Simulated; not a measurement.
# The carbon atom (triplet): density functionals in def2-QZVPP, part 2 of 2

Gaussian basis; def2-QZVPP, all electrons in the functionals, frozen cores in the correlation of double hybrids and RPA. Earlier steps stand in the parts before.

### Step 11. r2SCAN0 (unrestricted)

in.yaml

```yaml
crystal:
  periodic: [false, false, false]
  atoms:
    - {symbol: C, position_ang: [0.000000, 0.000000, 0.000000]}
basis:
  gaussian: {orbitals: "def2-QZVPP.json"}
magnetization: {spin_polarized: true, initial_magnetization: 2}
hamiltonian: {xc: {name: r2SCAN0}}
```

Launch:

```sh
dft run in.yaml --threads 1 --pin off --events-out ev --progress --plain --max-ram 2611MiB
```

Output:

```text
Functional definition: r2SCAN0
  name "r2SCAN0"
  cite "Bursch, Neugebauer, Ehlert & Grimme, J. Chem. Phys. 156, 134105 (2022) doi:10.1063/5.0086040"
  cite "Furness, Kaplan, Ning, Perdew & Sun, J. Phys. Chem. Lett. 11, 8208 (2020) doi:10.1021/acs.jpclett.0c02405"
  cite "Furness, Kaplan, Ning, Perdew & Sun, J. Phys. Chem. Lett. 11, 9248 (2020) doi:10.1021/acs.jpclett.0c03077"
  parent r2scan
  parameter a = 0.25
  parameter k0 = 0.174
  parameter k1 = 0.065
  parameter a1 = 4.9479
  exchange = (1 - a)*r2scan_x(k0 = k0, k1 = k1, a1 = a1) + a*exact_x
  correlation = r2scan_c
167 factors; their error is unknown
mean field evaluation 1: about -1029.4225 eV, gradient 5.6e0 eV
mean field evaluation 2: about -1029.5507 eV, gradient 1.3e0 eV
mean field evaluation 4: about -1029.5602 eV, gradient 2.8e-2 eV
mean field evaluation 8: about -1029.5597 eV, gradient 1.3e-3 eV
mean field -1029.55966775 eV, -37.8356199294 hartree, gradient 2.3e-5 eV, S^2 2.006859; 0 other end points of the search recorded, 0 dependent functions left out
reference -1029.55967686 eV, -37.8356202640 hartree; 4, 2 occupied and 53, 55 virtual orbitals, 167 factors
Total energy: -1029.55967686 eV, -37.8356202640 hartree
```

Run time: 0.71 s. Hardware: 1 thread of Intel Xeon, shared host.

From the report: ⟨S²⟩ of the determinant 2.007 (pure triplet: 2.00).

### Step 12. BHLYP (unrestricted)

Changes to in.yaml since step 11:

```diff
@@ -7,2 +7,2 @@
 magnetization: {spin_polarized: true, initial_magnetization: 2}
-hamiltonian: {xc: {name: r2SCAN0}}
+hamiltonian: {xc: {name: BHLYP}}
```

Launched as before.

Output:

```text
Functional definition: BHLYP
  name "BHLYP"
  cite "Becke, J. Chem. Phys. 98, 1372 (1993) doi:10.1063/1.464304"
  cite "Becke, Phys. Rev. A 38, 3098 (1988) doi:10.1103/PhysRevA.38.3098"
  cite "Lee, Yang & Parr, Phys. Rev. B 37, 785 (1988) doi:10.1103/PhysRevB.37.785"
  parameter a = 0.5
  exchange = (1 - a)*b88_x + a*exact_x
  correlation = lyp_c
187 factors; their error is unknown
mean field evaluation 1: about -1029.8155 eV, gradient 4.6e0 eV
mean field evaluation 2: about -1029.9233 eV, gradient 9.0e-1 eV
mean field evaluation 4: about -1029.9294 eV, gradient 1.6e-2 eV
mean field evaluation 8: about -1029.9304 eV, gradient 5.8e-4 eV
mean field -1029.93043619 eV, -37.8492454179 hartree, gradient 6.3e-6 eV, S^2 2.004976; 0 other end points of the search recorded, 0 dependent functions left out
reference -1029.93053960 eV, -37.8492492183 hartree; 4, 2 occupied and 53, 55 virtual orbitals, 187 factors
Total energy: -1029.93053960 eV, -37.8492492183 hartree
```

Wall time 0.37 s (1 thread of Intel Xeon, shared host).

From the report: ⟨S²⟩ of the determinant 2.005 (pure triplet: 2.00).

### Step 13. CAM-B3LYP (unrestricted)

Changes to in.yaml since step 12:

```diff
@@ -7,2 +7,2 @@
 magnetization: {spin_polarized: true, initial_magnetization: 2}
-hamiltonian: {xc: {name: BHLYP}}
+hamiltonian: {xc: {name: CAM-B3LYP}}
```

Launched as before.

Output, cut to the lines that bear on the results:

```text
Functional definition: CAM-B3LYP
  name "CAM-B3LYP"
  cite "Yanai, Tew & Handy, Chem. Phys. Lett. 393, 51 (2004) doi:10.1016/j.cplett.2004.06.011"
  cite "Iikura, Tsuneda, Yanai & Hirao, J. Chem. Phys. 115, 3540 (2001) doi:10.1063/1.1383587"
  cite "Becke, Phys. Rev. A 38, 3098 (1988) doi:10.1103/PhysRevA.38.3098"
  cite "Lee, Yang & Parr, Phys. Rev. B 37, 785 (1988) doi:10.1103/PhysRevB.37.785"
  cite "Vosko, Wilk & Nusair, Can. J. Phys. 58, 1200 (1980) doi:10.1139/p80-159"
[...]
  # Exact exchange under (alpha + beta erf(omega r))/r, Becke's under what is left of 1/r.
[...]
167 factors; their error is unknown
46 factors; integrals over basis functions are off by at most 1.1e-4 eV
[...]
mean field -1029.65437965 eV, -37.8391005274 hartree, gradient 8.9e-6 eV, S^2 2.003554; 0 other end points of the search recorded, 0 dependent functions left out
reference -1029.65445318 eV, -37.8391032296 hartree; 4, 2 occupied and 53, 55 virtual orbitals, 167 factors
Total energy: -1029.65445318 eV, -37.8391032296 hartree
```

Run time: 0.4 s. Hardware: 1 thread of Intel Xeon, shared host.

From the report: ⟨S²⟩ of the determinant 2.004 (pure triplet: 2.00).

### Step 14. wB97X-V (unrestricted)

Changes to in.yaml since step 13:

```diff
@@ -7,2 +7,2 @@
 magnetization: {spin_polarized: true, initial_magnetization: 2}
-hamiltonian: {xc: {name: CAM-B3LYP}}
+hamiltonian: {xc: {name: wB97X-V}}
```

The command is unchanged.

Output, cut to the lines that bear on the results:

```text
Functional definition: wB97X-V
  name "wB97X-V"
  cite "Mardirossian & Head-Gordon, Phys. Chem. Chem. Phys. 16, 9904 (2014) doi:10.1039/C3CP54374A"
  cite "Becke, J. Chem. Phys. 107, 8554 (1997) doi:10.1063/1.475007"
  cite "Vydrov & Van Voorhis, J. Chem. Phys. 133, 244103 (2010) doi:10.1063/1.3521275"
[...]
      + integral(e_c_pw_opposite_spin*poly(b97_u_opposite, cos0, cos1)) + vv10(b, c)
167 factors; their error is unknown
39 factors; integrals over basis functions are off by at most 1.3e-4 eV
[...]
mean field -1029.90665609 eV, -37.8483715156 hartree, gradient 1.5e-5 eV, S^2 2.003409; 0 other end points of the search recorded, 0 dependent functions left out
reference -1029.90665776 eV, -37.8483715767 hartree; 4, 2 occupied and 53, 55 virtual orbitals, 167 factors
Total energy: -1029.90665776 eV, -37.8483715767 hartree
```

Run time: 0.84 s. Hardware: 1 thread of Intel Xeon, shared host.

From the report: ⟨S²⟩ of the determinant 2.003 (pure triplet: 2.00).

### Step 15. wB97M-V (unrestricted)

Changes to in.yaml since step 14:

```diff
@@ -7,2 +7,3 @@
 magnetization: {spin_polarized: true, initial_magnetization: 2}
-hamiltonian: {xc: {name: wB97X-V}}
+hamiltonian: {xc: {name: wB97M-V}}
+output: {orbitals: {seedname: orbitals}}
```

Launched as before.

Output, cut to the lines that bear on the results:

```text
Functional definition: wB97M-V
  name "wB97M-V"
  cite "Mardirossian & Head-Gordon, J. Chem. Phys. 144, 214110 (2016) doi:10.1063/1.4952647"
  cite "Becke, J. Chem. Phys. 107, 8554 (1997) doi:10.1063/1.475007"
  cite "Vydrov & Van Voorhis, J. Chem. Phys. 133, 244103 (2010) doi:10.1063/1.3521275"
  # Of w^i u^j: cxij and so on, Table III.
[...]
  gx(w, u) = 1 - cx + cx01*u + cx10*w
  gss(w, u) = css00 + css04*u^4 + css10*w + css20*w^2 + css43*w^4*u^3
  gos(w, u) = cos00 + cos10*w + (cos20 + cos21*u)*w^2 + (cos60 + cos61*u)*w^6
[...]
      + integral(e_c_pw_mod_opposite_spin*gos(b97_w_opposite, b97_u_opposite)) + vv10(b, c)
167 factors; their error is unknown
39 factors; integrals over basis functions are off by at most 1.3e-4 eV
[...]
mean field -1029.90271887 eV, -37.8482268255 hartree, gradient 8.4e-6 eV, S^2 2.002176; 0 other end points of the search recorded, 0 dependent functions left out
reference -1029.90274798 eV, -37.8482278950 hartree; 4, 2 occupied and 53, 55 virtual orbitals, 167 factors
Total energy: -1029.90274798 eV, -37.8482278950 hartree
```

Run time: 0.88 s. Hardware: 1 thread of Intel Xeon, shared host.

From the report: ⟨S²⟩ of the determinant 2.002 (pure triplet: 2.00).

### Step 16. HSE06 (unrestricted)

Changes to in.yaml since step 15:

```diff
@@ -7,3 +7,2 @@
 magnetization: {spin_polarized: true, initial_magnetization: 2}
-hamiltonian: {xc: {name: wB97M-V}}
-output: {orbitals: {seedname: orbitals}}
+hamiltonian: {xc: {name: HSE06}}
```

Launched as before.

Output, cut to the lines that bear on the results:

```text
Functional definition: HSE06
  name "HSE06"
  cite "Heyd, Scuseria & Ernzerhof, J. Chem. Phys. 118, 8207 (2003) doi:10.1063/1.1564060"
  cite "Krukau, Vydrov, Izmaylov & Scuseria, J. Chem. Phys. 125, 224106 (2006) doi:10.1063/1.2404663"
  cite "Heyd & Scuseria, J. Chem. Phys. 120, 7274 (2004) doi:10.1063/1.1668634"
  cite "Ernzerhof & Perdew, J. Chem. Phys. 109, 3313 (1998) doi:10.1063/1.476928"
  cite "Perdew, Burke & Ernzerhof, Phys. Rev. Lett. 77, 3865 (1996) doi:10.1103/PhysRevLett.77.3865"
  parent pbe
[...]
  # The whole range is PBE's own exchange, as in plane waves. The composition of these papers is wPBEh.
[...]
167 factors; their error is unknown
15 factors; integrals over basis functions are off by at most 3.1e-5 eV
[...]
mean field -1028.72060985 eV, -37.8047851202 hartree, gradient 4.4e-6 eV, S^2 2.003769; 0 other end points of the search recorded, 0 dependent functions left out
reference -1028.72064082 eV, -37.8047862582 hartree; 4, 2 occupied and 53, 55 virtual orbitals, 167 factors
Total energy: -1028.72064082 eV, -37.8047862582 hartree
```

Run time: 0.55 s. Hardware: 1 thread of Intel Xeon, shared host.

From the report: ⟨S²⟩ of the determinant 2.004 (pure triplet: 2.00).

### Step 17. B2PLYP (unrestricted)

Changes to in.yaml since step 16:

```diff
@@ -7,2 +7,3 @@
 magnetization: {spin_polarized: true, initial_magnetization: 2}
-hamiltonian: {xc: {name: HSE06}}
+hamiltonian: {xc: {name: B2PLYP}}
+correlation: {electrons: outside_noble_gas}
```

The command is unchanged.

Output, cut to the lines that bear on the results:

```text
Functional definition: B2PLYP
  name "B2PLYP"
  cite "Grimme, J. Chem. Phys. 124, 034108 (2006) doi:10.1063/1.2148954"
  cite "Becke, Phys. Rev. A 38, 3098 (1988) doi:10.1103/PhysRevA.38.3098"
  cite "Lee, Yang & Parr, Phys. Rev. B 37, 785 (1988) doi:10.1103/PhysRevB.37.785"
[...]
344 factors; integrals over basis functions are off by at most 2.4e-4 eV
[...]
mean field -1028.76470442 eV, -37.8064055658 hartree, gradient 5.6e-6 eV, S^2 2.005672; 0 other end points of the search recorded, 0 dependent functions left out
1 core orbitals not correlated: weight in the atoms' cores, before any rotation towards them, 1.000 or more for the frozen orbitals, at most 0.000 for the correlated occupied ones
reference -1028.76480154 eV, -37.8064091348 hartree; 3, 1 occupied and 53, 55 virtual orbitals, 344 factors
second order -2.39320398 eV of doubles, -0.00000000 eV of singles
Total energy: -1029.41096662 eV, -37.8301552633 hartree
```

It took 0.66 s on 1 thread of Intel Xeon, shared host.

From the report: ⟨S²⟩ of the determinant 2.006 (pure triplet: 2.00).

### Step 18. PBE-QIDH (unrestricted)

Changes to in.yaml since step 17:

```diff
@@ -7,3 +7,3 @@
 magnetization: {spin_polarized: true, initial_magnetization: 2}
-hamiltonian: {xc: {name: B2PLYP}}
+hamiltonian: {xc: {name: PBE-QIDH}}
 correlation: {electrons: outside_noble_gas}
```

The command is unchanged.

Output, cut to the lines that bear on the results:

```text
Functional definition: PBE-QIDH
  name "PBE-QIDH"
  cite "Brémond, Sancho-García, Pérez-Jiménez & Adamo, J. Chem. Phys. 141, 031101 (2014) doi:10.1063/1.4890314"
  cite "Perdew, Burke & Ernzerhof, Phys. Rev. Lett. 77, 3865 (1996) doi:10.1103/PhysRevLett.77.3865"
[...]
344 factors; integrals over basis functions are off by at most 2.4e-4 eV
[...]
mean field -1027.95408680 eV, -37.7766159175 hartree, gradient 8.2e-6 eV, S^2 2.006429; 0 other end points of the search recorded, 0 dependent functions left out
1 core orbitals not correlated: weight in the atoms' cores, before any rotation towards them, 1.000 or more for the frozen orbitals, at most 0.000 for the correlated occupied ones
reference -1027.95409677 eV, -37.7766162841 hartree; 3, 1 occupied and 53, 55 virtual orbitals, 344 factors
second order -2.21528992 eV of doubles, -0.00000000 eV of singles
Total energy: -1028.69252675 eV, -37.8037530851 hartree
```

Run time: 0.63 s. Hardware: 1 thread of Intel Xeon, shared host.

From the report: ⟨S²⟩ of the determinant 2.006 (pure triplet: 2.00).

### Step 19. Side by side

| functional | energy (eV) | ⟨S²⟩ | time |
| --- | --- | --- | --- |
| SPW92 | -1019.5634 | 2.002 | 0.44 s |
| PBE | -1028.5461 | 2.003 | 0.72 s |
| BLYP | -1029.9277 | 2.003 | 1.1 s |
| revPBE | -1029.8941 | 2.003 | 0.75 s |
| r2SCAN | -1029.5346 | 2.006 | 1.5 s |
| B97M-V | -1030.2410 | 2.005 | 1.4 s |
| PBE0 | -1028.7861 | 2.004 | 0.51 s |
| B3LYP | -1030.2648 | 2.004 | 0.41 s |
| r2SCANh | -1029.5439 | 2.007 | 0.72 s |
| r2SCAN0 | -1029.5597 | 2.007 | 0.71 s |
| BHLYP | -1029.9305 | 2.005 | 0.37 s |
| CAM-B3LYP | -1029.6545 | 2.004 | 0.4 s |
| wB97X-V | -1029.9067 | 2.003 | 0.84 s |
| wB97M-V | -1029.9027 | 2.002 | 0.88 s |
| HSE06 | -1028.7206 | 2.004 | 0.55 s |
| B2PLYP | -1029.4110 | 2.006 | 0.66 s |
| PBE-QIDH | -1028.6925 | 2.006 | 0.63 s |

Orbital levels of the runs that wrote orbitals: PBE HOMO -6.08, LUMO -5.56 eV; PBE0 HOMO -7.64, LUMO -4.02 eV; wB97M-V HOMO -9.81, LUMO -1.67 eV.

### Step 20. Summary of results

What follows sums up all 2 parts.

| quantity | value |
| --- | --- |
| spread of total energies | 10.7 eV |
| quickest, slowest | BHLYP 0.37 s, r2SCAN 1.5 s |

**Reading.** Total energies of different functionals can't be ranked; only differences within one functional count. These atomic energies are the zero for atomisation energies at the same level.
